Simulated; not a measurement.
# CHSi (quartet): B3LYP, wB97M-V over a scan of the distance Si1–C2, 6-31G

Aim: run CHSi (quartet) with these functionals over a scan of the distance Si1–C2, and hold them against the top wave-function level at the same points.

Computed with an electronic-structure code, Gaussian basis. Level: 6-31G, all electrons in the functionals.

The runs, in order: B3LYP, wB97M-V, at 1.542 Å; 1.682 Å; 1.893 Å; 2.067 Å; 2.344 Å; 2.585 Å; 2.997 Å; 3.547 Å; 4.186 Å; 5.162 Å; 6.553 Å.

4 further runs of the same task are left out: 4 that didn't finish.

## (1) The geometry

The geometry derives from a PBE0/def2-TZVP stationary point (not a proven minimum). One bond is set to the value named and the two fragments are kept rigid.

3 atoms, charge 0, spin multiplicity 4.

Atoms are counted from 1 here; the program's logs count them from 0.

Bond lengths: Si1–C2 1.893 Å, C2–H3 1.096 Å. Angles: Si1–C2–H3 133.1°.

No dispersion term is added; wB97M-V holds VV10 nonlocal correlation. B3LYP takes the VWN-RPA correlation.

The geometry shown and the zero of energy belong to the point 1.893 Å. The yardstick, FCI, and other wave-function levels (R restricted, U unrestricted, valence and pair active spaces) come from earlier runs.

## (2) B3LYP, 1.542 Å

Input file in.yaml:

```yaml
crystal:
  periodic: [false, false, false]
  atoms:
    - {symbol: Si, position_ang: [0.000000, 0.023192, 0.506608]}
    - {symbol: C, position_ang: [0.000000, -0.106828, -1.029900]}
    - {symbol: H, position_ang: [0.000000, 0.626744, -1.843877]}
basis:
  gaussian: {orbitals: 6-31G}
magnetization: {spin_polarized: true, initial_magnetization: 3}
hamiltonian: {xc: {name: B3LYP}}
```

Started as:

```console
> dft run in.yaml --threads 1 --pin off --events-out ev --progress --plain --max-ram 2560MiB --backend cpu
```

Standard output:

```text
Functional definition: B3LYP
  name "B3LYP"
  cite "Stephens, Devlin, Chabalowski & Frisch, J. Phys. Chem. 98, 11623 (1994) doi:10.1021/j100096a001"
  cite "Becke, Phys. Rev. A 38, 3098 (1988) doi:10.1103/PhysRevA.38.3098"
  cite "Lee, Yang & Parr, Phys. Rev. B 37, 785 (1988) doi:10.1103/PhysRevB.37.785"
  cite "Vosko, Wilk & Nusair, Can. J. Phys. 58, 1200 (1980) doi:10.1139/p80-159"
  parameter a0 = 0.2
  parameter ax = 0.72
  parameter ac = 0.81
  exchange = (1 - a0 - ax)*slater_x + ax*b88_x + a0*exact_x
  correlation = (1 - ac)*vwn_rpa_c + ac*lyp_c
299 factors; integrals over basis functions are off by at most 2.6e-4 eV
mean field evaluation 1: about -8917.3042 eV, gradient 2.6e1 eV
mean field evaluation 2: about -8911.2487 eV, gradient 3.8e1 eV
mean field evaluation 4: about -8921.6010 eV, gradient 1.9e0 eV
mean field evaluation 8: about -8921.6951 eV, gradient 1.4e-1 eV
mean field evaluation 16: about -8921.6961 eV, gradient 5.1e-5 eV
mean field evaluation 32: about -8921.1200 eV, gradient 3.7e0 eV
mean field -8921.69605288 eV, -327.8662826006 hartree, gradient 2.8e-6 eV, S^2 3.753341; 3 other end points of the search recorded, 0 dependent functions left out
reference -8921.69621660 eV, -327.8662886171 hartree; 12, 9 occupied and 12, 15 virtual orbitals, 299 factors
Total energy: -8921.69621660 eV, -327.8662886171 hartree
```

It took 0.88 s on 1 thread of AMD EPYC 7R13, shared host.

From the report: ⟨S²⟩ of the determinant 3.753 (pure quartet: 3.75).

## (3) B3LYP, 1.682 Å

Input file in.yaml:

```yaml
crystal:
  periodic: [false, false, false]
  atoms:
    - {symbol: Si, position_ang: [0.000000, 0.026931, 0.550792]}
    - {symbol: C, position_ang: [0.000000, -0.114894, -1.125219]}
    - {symbol: H, position_ang: [0.000000, 0.618678, -1.939196]}
basis:
  gaussian: {orbitals: 6-31G}
magnetization: {spin_polarized: true, initial_magnetization: 3}
hamiltonian: {xc: {name: B3LYP}}
```

The command is unchanged.

Standard output, shortened:

```text
Functional definition: B3LYP
  name "B3LYP"
  cite "Stephens, Devlin, Chabalowski & Frisch, J. Phys. Chem. 98, 11623 (1994) doi:10.1021/j100096a001"
  cite "Becke, Phys. Rev. A 38, 3098 (1988) doi:10.1103/PhysRevA.38.3098"
  cite "Lee, Yang & Parr, Phys. Rev. B 37, 785 (1988) doi:10.1103/PhysRevB.37.785"
  cite "Vosko, Wilk & Nusair, Can. J. Phys. 58, 1200 (1980) doi:10.1139/p80-159"
[...]
299 factors; integrals over basis functions are off by at most 2.7e-4 eV
[...]
mean field -8923.24938895 eV, -327.9233666481 hartree, gradient 7.6e-6 eV, S^2 3.753903; 2 other end points of the search recorded, 0 dependent functions left out
reference -8923.24955570 eV, -327.9233727761 hartree; 12, 9 occupied and 12, 15 virtual orbitals, 299 factors
Total energy: -8923.24955570 eV, -327.9233727761 hartree
```

Wall time 0.67 s (1 thread of AMD EPYC 7R13, shared host).

From the report: ⟨S²⟩ of the determinant 3.754 (pure quartet: 3.75).

## (4) B3LYP, 1.893 Å

Input file in.yaml:

```yaml
crystal:
  periodic: [false, false, false]
  atoms:
    - {symbol: Si, position_ang: [0.000000, 0.032553, 0.617233]}
    - {symbol: C, position_ang: [0.000000, -0.127023, -1.268554]}
    - {symbol: H, position_ang: [0.000000, 0.606549, -2.082531]}
basis:
  gaussian: {orbitals: 6-31G}
magnetization: {spin_polarized: true, initial_magnetization: 3}
hamiltonian: {xc: {name: B3LYP}}
```

Same command.

Standard output, shortened:

```text
Functional definition: B3LYP
  name "B3LYP"
  cite "Stephens, Devlin, Chabalowski & Frisch, J. Phys. Chem. 98, 11623 (1994) doi:10.1021/j100096a001"
  cite "Becke, Phys. Rev. A 38, 3098 (1988) doi:10.1103/PhysRevA.38.3098"
  cite "Lee, Yang & Parr, Phys. Rev. B 37, 785 (1988) doi:10.1103/PhysRevB.37.785"
  cite "Vosko, Wilk & Nusair, Can. J. Phys. 58, 1200 (1980) doi:10.1139/p80-159"
[...]
299 factors; integrals over basis functions are off by at most 2.7e-4 eV
[...]
mean field -8924.06769964 eV, -327.9534390113 hartree, gradient 4.6e-6 eV, S^2 3.754298; 1 other end points of the search recorded, 0 dependent functions left out
reference -8924.06787039 eV, -327.9534452865 hartree; 12, 9 occupied and 12, 15 virtual orbitals, 299 factors
Total energy: -8924.06787039 eV, -327.9534452865 hartree
```

Run time: 0.61 s. Hardware: 1 thread of AMD EPYC 7R13, shared host.

From the report: ⟨S²⟩ of the determinant 3.754 (pure quartet: 3.75).

## (5) B3LYP, 2.067 Å

Input file in.yaml:

```yaml
crystal:
  periodic: [false, false, false]
  atoms:
    - {symbol: Si, position_ang: [0.000000, 0.037213, 0.672296]}
    - {symbol: C, position_ang: [0.000000, -0.137075, -1.387343]}
    - {symbol: H, position_ang: [0.000000, 0.596497, -2.201320]}
basis:
  gaussian: {orbitals: 6-31G}
magnetization: {spin_polarized: true, initial_magnetization: 3}
hamiltonian: {xc: {name: B3LYP}}
```

Launched as before.

Standard output, shortened:

```text
Functional definition: B3LYP
  name "B3LYP"
  cite "Stephens, Devlin, Chabalowski & Frisch, J. Phys. Chem. 98, 11623 (1994) doi:10.1021/j100096a001"
  cite "Becke, Phys. Rev. A 38, 3098 (1988) doi:10.1103/PhysRevA.38.3098"
  cite "Lee, Yang & Parr, Phys. Rev. B 37, 785 (1988) doi:10.1103/PhysRevB.37.785"
  cite "Vosko, Wilk & Nusair, Can. J. Phys. 58, 1200 (1980) doi:10.1139/p80-159"
[...]
299 factors; integrals over basis functions are off by at most 2.8e-4 eV
[...]
mean field -8924.04120195 eV, -327.9524652394 hartree, gradient 1.7e-5 eV, S^2 3.754305; 4 other end points of the search recorded, 0 dependent functions left out
reference -8924.04137429 eV, -327.9524715727 hartree; 12, 9 occupied and 12, 15 virtual orbitals, 299 factors
Total energy: -8924.04137429 eV, -327.9524715727 hartree
```

It took 1 s on 1 thread of AMD EPYC 7R13, shared host.

From the report: ⟨S²⟩ of the determinant 3.754 (pure quartet: 3.75).

From 1.893 Å: +0.6 kcal/mol.

## (6) B3LYP, 2.344 Å

Input file in.yaml:

```yaml
crystal:
  periodic: [false, false, false]
  atoms:
    - {symbol: Si, position_ang: [0.000000, 0.044610, 0.759716]}
    - {symbol: C, position_ang: [0.000000, -0.153034, -1.575937]}
    - {symbol: H, position_ang: [0.000000, 0.580538, -2.389914]}
basis:
  gaussian: {orbitals: 6-31G}
magnetization: {spin_polarized: true, initial_magnetization: 3}
hamiltonian: {xc: {name: B3LYP}}
```

The command is unchanged.

Standard output, shortened:

```text
Functional definition: B3LYP
  name "B3LYP"
  cite "Stephens, Devlin, Chabalowski & Frisch, J. Phys. Chem. 98, 11623 (1994) doi:10.1021/j100096a001"
  cite "Becke, Phys. Rev. A 38, 3098 (1988) doi:10.1103/PhysRevA.38.3098"
  cite "Lee, Yang & Parr, Phys. Rev. B 37, 785 (1988) doi:10.1103/PhysRevB.37.785"
  cite "Vosko, Wilk & Nusair, Can. J. Phys. 58, 1200 (1980) doi:10.1139/p80-159"
[...]
299 factors; integrals over basis functions are off by at most 2.8e-4 eV
[...]
mean field -8923.47970878 eV, -327.9318307457 hartree, gradient 1.1e-5 eV, S^2 3.753715; 4 other end points of the search recorded, 0 dependent functions left out
reference -8923.47988393 eV, -327.9318371825 hartree; 12, 9 occupied and 12, 15 virtual orbitals, 299 factors
Total energy: -8923.47988393 eV, -327.9318371825 hartree
```

It took 1.1 s on 1 thread of AMD EPYC 7R13, shared host.

From the report: ⟨S²⟩ of the determinant 3.754 (pure quartet: 3.75).

From 1.893 Å: +13.6 kcal/mol.

## (7) B3LYP, 2.585 Å

Input file in.yaml:

```yaml
crystal:
  periodic: [false, false, false]
  atoms:
    - {symbol: Si, position_ang: [0.000000, -0.099214, 1.988522]}
    - {symbol: C, position_ang: [0.000000, -0.317179, -0.587272]}
    - {symbol: H, position_ang: [0.000000, 0.416393, -1.401249]}
basis:
  gaussian: {orbitals: 6-31G}
magnetization: {spin_polarized: true, initial_magnetization: 3}
hamiltonian: {xc: {name: B3LYP}}
```

Launched as before.

Standard output, shortened:

```text
Functional definition: B3LYP
  name "B3LYP"
  cite "Stephens, Devlin, Chabalowski & Frisch, J. Phys. Chem. 98, 11623 (1994) doi:10.1021/j100096a001"
  cite "Becke, Phys. Rev. A 38, 3098 (1988) doi:10.1103/PhysRevA.38.3098"
  cite "Lee, Yang & Parr, Phys. Rev. B 37, 785 (1988) doi:10.1103/PhysRevB.37.785"
  cite "Vosko, Wilk & Nusair, Can. J. Phys. 58, 1200 (1980) doi:10.1139/p80-159"
[...]
299 factors; integrals over basis functions are off by at most 2.9e-4 eV
[...]
mean field -8922.84689453 eV, -327.9085752511 hartree, gradient 6.6e-6 eV, S^2 3.752725; 8 other end points of the search recorded, 0 dependent functions left out
reference -8922.84707463 eV, -327.9085818696 hartree; 12, 9 occupied and 12, 15 virtual orbitals, 299 factors
Total energy: -8922.84707463 eV, -327.9085818696 hartree
```

Run time: 1.2 s. Hardware: 1 thread of AMD EPYC 7R13, shared host.

From the report: ⟨S²⟩ of the determinant 3.753 (pure quartet: 3.75).

From 1.893 Å: +28.2 kcal/mol.

## (8) B3LYP, 2.997 Å

Input file in.yaml:

```yaml
crystal:
  periodic: [false, false, false]
  atoms:
    - {symbol: Si, position_ang: [0.000000, -0.076055, 2.262210]}
    - {symbol: C, position_ang: [0.000000, -0.328759, -0.724117]}
    - {symbol: H, position_ang: [0.000000, 0.404813, -1.538094]}
basis:
  gaussian: {orbitals: 6-31G}
magnetization: {spin_polarized: true, initial_magnetization: 3}
hamiltonian: {xc: {name: B3LYP}}
```

The command is unchanged.

Standard output, shortened:

```text
Functional definition: B3LYP
  name "B3LYP"
  cite "Stephens, Devlin, Chabalowski & Frisch, J. Phys. Chem. 98, 11623 (1994) doi:10.1021/j100096a001"
  cite "Becke, Phys. Rev. A 38, 3098 (1988) doi:10.1103/PhysRevA.38.3098"
  cite "Lee, Yang & Parr, Phys. Rev. B 37, 785 (1988) doi:10.1103/PhysRevB.37.785"
  cite "Vosko, Wilk & Nusair, Can. J. Phys. 58, 1200 (1980) doi:10.1139/p80-159"
[...]
299 factors; integrals over basis functions are off by at most 3.0e-4 eV
[...]
mean field -8921.87486715 eV, -327.8728539037 hartree, gradient 9.1e-6 eV, S^2 3.754948; 7 other end points of the search recorded, 0 dependent functions left out
reference -8921.87505549 eV, -327.8728608251 hartree; 12, 9 occupied and 12, 15 virtual orbitals, 299 factors
Total energy: -8921.87505549 eV, -327.8728608251 hartree
```

It took 1.6 s on 1 thread of AMD EPYC 7R13, shared host.

From the report: ⟨S²⟩ of the determinant 3.755 (pure quartet: 3.75).

From 1.893 Å: +50.6 kcal/mol.

## (9) B3LYP, 3.547 Å

Input file in.yaml:

```yaml
crystal:
  periodic: [false, false, false]
  atoms:
    - {symbol: Si, position_ang: [0.000000, -0.045138, 2.627571]}
    - {symbol: C, position_ang: [0.000000, -0.344217, -0.906797]}
    - {symbol: H, position_ang: [0.000000, 0.389355, -1.720774]}
basis:
  gaussian: {orbitals: 6-31G}
magnetization: {spin_polarized: true, initial_magnetization: 3}
hamiltonian: {xc: {name: B3LYP}}
```

Same command.

Standard output, shortened:

```text
Functional definition: B3LYP
  name "B3LYP"
  cite "Stephens, Devlin, Chabalowski & Frisch, J. Phys. Chem. 98, 11623 (1994) doi:10.1021/j100096a001"
  cite "Becke, Phys. Rev. A 38, 3098 (1988) doi:10.1103/PhysRevA.38.3098"
  cite "Lee, Yang & Parr, Phys. Rev. B 37, 785 (1988) doi:10.1103/PhysRevB.37.785"
  cite "Vosko, Wilk & Nusair, Can. J. Phys. 58, 1200 (1980) doi:10.1139/p80-159"
[...]
299 factors; integrals over basis functions are off by at most 3.0e-4 eV
[...]
mean field -8921.24392838 eV, -327.8496673316 hartree, gradient 3.9e-6 eV, S^2 3.808159; 9 other end points of the search recorded, 0 dependent functions left out
reference -8921.24412991 eV, -327.8496747377 hartree; 12, 9 occupied and 12, 15 virtual orbitals, 299 factors
Total energy: -8921.24412991 eV, -327.8496747377 hartree
```

Wall time 2.8 s (1 thread of AMD EPYC 7R13, shared host).

From the report: ⟨S²⟩ of the determinant 3.808 (pure quartet: 3.75).

From 1.893 Å: +65.1 kcal/mol.

## (10) B3LYP, 4.186 Å

Input file in.yaml:

```yaml
crystal:
  periodic: [false, false, false]
  atoms:
    - {symbol: Si, position_ang: [0.000000, -0.009218, 3.052054]}
    - {symbol: C, position_ang: [0.000000, -0.362177, -1.119039]}
    - {symbol: H, position_ang: [0.000000, 0.371395, -1.933016]}
basis:
  gaussian: {orbitals: 6-31G}
magnetization: {spin_polarized: true, initial_magnetization: 3}
hamiltonian: {xc: {name: B3LYP}}
```

Same command.

Standard output, shortened:

```text
Functional definition: B3LYP
  name "B3LYP"
  cite "Stephens, Devlin, Chabalowski & Frisch, J. Phys. Chem. 98, 11623 (1994) doi:10.1021/j100096a001"
  cite "Becke, Phys. Rev. A 38, 3098 (1988) doi:10.1103/PhysRevA.38.3098"
  cite "Lee, Yang & Parr, Phys. Rev. B 37, 785 (1988) doi:10.1103/PhysRevB.37.785"
  cite "Vosko, Wilk & Nusair, Can. J. Phys. 58, 1200 (1980) doi:10.1139/p80-159"
[...]
299 factors; integrals over basis functions are off by at most 3.1e-4 eV
[...]
mean field -8921.01271637 eV, -327.8411704470 hartree, gradient 9.0e-7 eV, S^2 3.797363; 10 other end points of the search recorded, 0 dependent functions left out
reference -8921.01292687 eV, -327.8411781829 hartree; 12, 9 occupied and 12, 15 virtual orbitals, 299 factors
Total energy: -8921.01292687 eV, -327.8411781829 hartree
```

Wall time 3.2 s (1 thread of AMD EPYC 7R13, shared host).

From the report: ⟨S²⟩ of the determinant 3.797 (pure quartet: 3.75).

From 1.893 Å: +70.4 kcal/mol.

## (11) B3LYP, 5.162 Å

Input file in.yaml:

```yaml
crystal:
  periodic: [false, false, false]
  atoms:
    - {symbol: Si, position_ang: [0.000000, 0.045646, 3.700404]}
    - {symbol: C, position_ang: [0.000000, -0.389609, -1.443213]}
    - {symbol: H, position_ang: [0.000000, 0.343963, -2.257190]}
basis:
  gaussian: {orbitals: 6-31G}
magnetization: {spin_polarized: true, initial_magnetization: 3}
hamiltonian: {xc: {name: B3LYP}}
```

Launched as before.

Standard output, shortened:

```text
Functional definition: B3LYP
  name "B3LYP"
  cite "Stephens, Devlin, Chabalowski & Frisch, J. Phys. Chem. 98, 11623 (1994) doi:10.1021/j100096a001"
  cite "Becke, Phys. Rev. A 38, 3098 (1988) doi:10.1103/PhysRevA.38.3098"
  cite "Lee, Yang & Parr, Phys. Rev. B 37, 785 (1988) doi:10.1103/PhysRevB.37.785"
  cite "Vosko, Wilk & Nusair, Can. J. Phys. 58, 1200 (1980) doi:10.1139/p80-159"
[...]
299 factors; integrals over basis functions are off by at most 3.1e-4 eV
[...]
mean field -8920.92866403 eV, -327.8380815803 hartree, gradient 3.8e-6 eV, S^2 3.774071; 12 other end points of the search recorded, 0 dependent functions left out
reference -8920.92889108 eV, -327.8380899243 hartree; 12, 9 occupied and 12, 15 virtual orbitals, 299 factors
Total energy: -8920.92889108 eV, -327.8380899243 hartree
```

Wall time 6 s (1 thread of AMD EPYC 7R13, shared host).

From the report: ⟨S²⟩ of the determinant 3.774 (pure quartet: 3.75).

From 1.893 Å: +72.4 kcal/mol.

## (12) B3LYP, 6.553 Å

Input file in.yaml:

```yaml
crystal:
  periodic: [false, false, false]
  atoms:
    - {symbol: Si, position_ang: [0.000000, 0.123838, 4.624435]}
    - {symbol: C, position_ang: [0.000000, -0.428705, -1.905229]}
    - {symbol: H, position_ang: [0.000000, 0.304867, -2.719206]}
basis:
  gaussian: {orbitals: 6-31G}
magnetization: {spin_polarized: true, initial_magnetization: 3}
hamiltonian: {xc: {name: B3LYP}}
```

Same command.

Standard output, shortened:

```text
Functional definition: B3LYP
  name "B3LYP"
  cite "Stephens, Devlin, Chabalowski & Frisch, J. Phys. Chem. 98, 11623 (1994) doi:10.1021/j100096a001"
  cite "Becke, Phys. Rev. A 38, 3098 (1988) doi:10.1103/PhysRevA.38.3098"
  cite "Lee, Yang & Parr, Phys. Rev. B 37, 785 (1988) doi:10.1103/PhysRevB.37.785"
  cite "Vosko, Wilk & Nusair, Can. J. Phys. 58, 1200 (1980) doi:10.1139/p80-159"
[...]
299 factors; integrals over basis functions are off by at most 3.1e-4 eV
[...]
mean field -8920.91022411 eV, -327.8374039260 hartree, gradient 8.3e-6 eV, S^2 3.780985; 12 other end points of the search recorded, 0 dependent functions left out
reference -8920.91048394 eV, -327.8374134743 hartree; 12, 9 occupied and 12, 15 virtual orbitals, 299 factors
Total energy: -8920.91048394 eV, -327.8374134743 hartree
```

It took 6 s on 1 thread of AMD EPYC 7R13, shared host.

From the report: ⟨S²⟩ of the determinant 3.781 (pure quartet: 3.75).

From 1.893 Å: +72.8 kcal/mol.

## (13) wB97M-V, 1.542 Å

Input file in.yaml:

```yaml
crystal:
  periodic: [false, false, false]
  atoms:
    - {symbol: Si, position_ang: [0.000000, 0.023192, 0.506608]}
    - {symbol: C, position_ang: [0.000000, -0.106828, -1.029900]}
    - {symbol: H, position_ang: [0.000000, 0.626744, -1.843877]}
basis:
  gaussian: {orbitals: 6-31G}
magnetization: {spin_polarized: true, initial_magnetization: 3}
hamiltonian: {xc: {name: wB97M-V}}
output: {orbitals: {seedname: orbitals}}
```

Same command.

Standard output, shortened:

```text
Functional definition: wB97M-V
  name "wB97M-V"
  cite "Mardirossian & Head-Gordon, J. Chem. Phys. 144, 214110 (2016) doi:10.1063/1.4952647"
  cite "Becke, J. Chem. Phys. 107, 8554 (1997) doi:10.1063/1.475007"
  cite "Vydrov & Van Voorhis, J. Chem. Phys. 133, 244103 (2010) doi:10.1063/1.3521275"
  # Of w^i u^j: cxij and so on, Table III.
[...]
  gx(w, u) = 1 - cx + cx01*u + cx10*w
  gss(w, u) = css00 + css04*u^4 + css10*w + css20*w^2 + css43*w^4*u^3
  gos(w, u) = cos00 + cos10*w + (cos20 + cos21*u)*w^2 + (cos60 + cos61*u)*w^6
[...]
      + integral(e_c_pw_mod_opposite_spin*gos(b97_w_opposite, b97_u_opposite)) + vv10(b, c)
299 factors; integrals over basis functions are off by at most 2.6e-4 eV
116 factors; integrals over basis functions are off by at most 3.9e-6 eV
[...]
mean field -8920.08784135 eV, -327.8071819171 hartree, gradient 3.3e-6 eV, S^2 3.752727; 4 other end points of the search recorded, 0 dependent functions left out
reference -8920.08786855 eV, -327.8071829166 hartree; 12, 9 occupied and 12, 15 virtual orbitals, 299 factors
Total energy: -8920.08786855 eV, -327.8071829166 hartree
```

Wall time 3.3 s (1 thread of AMD EPYC 7R13, shared host).

From the report: ⟨S²⟩ of the determinant 3.753 (pure quartet: 3.75).

## (14) wB97M-V, 1.682 Å

Input file in.yaml:

```yaml
crystal:
  periodic: [false, false, false]
  atoms:
    - {symbol: Si, position_ang: [0.000000, 0.026931, 0.550792]}
    - {symbol: C, position_ang: [0.000000, -0.114894, -1.125219]}
    - {symbol: H, position_ang: [0.000000, 0.618678, -1.939196]}
basis:
  gaussian: {orbitals: 6-31G}
magnetization: {spin_polarized: true, initial_magnetization: 3}
hamiltonian: {xc: {name: wB97M-V}}
output: {orbitals: {seedname: orbitals}}
```

The command is unchanged.

Standard output, shortened:

```text
Functional definition: wB97M-V
  name "wB97M-V"
  cite "Mardirossian & Head-Gordon, J. Chem. Phys. 144, 214110 (2016) doi:10.1063/1.4952647"
  cite "Becke, J. Chem. Phys. 107, 8554 (1997) doi:10.1063/1.475007"
  cite "Vydrov & Van Voorhis, J. Chem. Phys. 133, 244103 (2010) doi:10.1063/1.3521275"
  # Of w^i u^j: cxij and so on, Table III.
[...]
  gx(w, u) = 1 - cx + cx01*u + cx10*w
  gss(w, u) = css00 + css04*u^4 + css10*w + css20*w^2 + css43*w^4*u^3
  gos(w, u) = cos00 + cos10*w + (cos20 + cos21*u)*w^2 + (cos60 + cos61*u)*w^6
[...]
      + integral(e_c_pw_mod_opposite_spin*gos(b97_w_opposite, b97_u_opposite)) + vv10(b, c)
299 factors; integrals over basis functions are off by at most 2.7e-4 eV
116 factors; integrals over basis functions are off by at most 4.3e-6 eV
[...]
mean field -8921.65042979 eV, -327.8646059829 hartree, gradient 9.1e-6 eV, S^2 3.752990; 2 other end points of the search recorded, 0 dependent functions left out
reference -8921.65045717 eV, -327.8646069890 hartree; 12, 9 occupied and 12, 15 virtual orbitals, 299 factors
Total energy: -8921.65045717 eV, -327.8646069890 hartree
```

Run time: 2.8 s. Hardware: 1 thread of AMD EPYC 7R13, shared host.

From the report: ⟨S²⟩ of the determinant 3.753 (pure quartet: 3.75).

(Continued in part 2 of 2.)
